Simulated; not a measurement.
**1T (CdI2-type) HfS₂**

Method: revPBE (plane waves, PAW).

Settings: plane-wave cutoff 520 eV, 12×12×6 k mesh (along the axes of the cell as run), Fermi–Dirac smearing 0.01 eV, scalar-relativistic PAW data made under PBE.

Cell: relaxed at this level.

| Property | Value |
|---|---|
| volume per atom | 32.76 Å³/atom |
| equilibrium lattice constant a | 3.679 Å |
| c axis length | 8.386 Å |
| band gap | 1.40 eV |
| smallest direct gap on the k points sampled | 2.13 eV |

Measured, for comparison: band gap 1.8 eV (temperature not stated, no zero-point or thermal correction, fundamental, indirect, our sources range from 1.80 to 1.96; as tabulated in Rybak et al. (2022), arXiv:2210.12074); lattice constant a 3.635 Å (temperature not stated, no zero-point or thermal correction; as tabulated in Björkman (2014), arXiv:1406.2436); lattice parameter c 5.83 Å (temperature not stated, zero-point anharmonic expansion removed (computed with revB86b-DF2); no thermal correction; as tabulated in Björkman (2014), arXiv:1406.2436). Computed (rounded) less measured: lattice constant a +1.2 %, lattice parameter c +43.8 %.

Note: revPBE has no dispersion term and hardly binds these layers. The energy is almost flat along c, so c and the volume are poorly determined, and the gaps belong to this stretched cell, not to the measured one.

Spin–orbit coupling is not included.
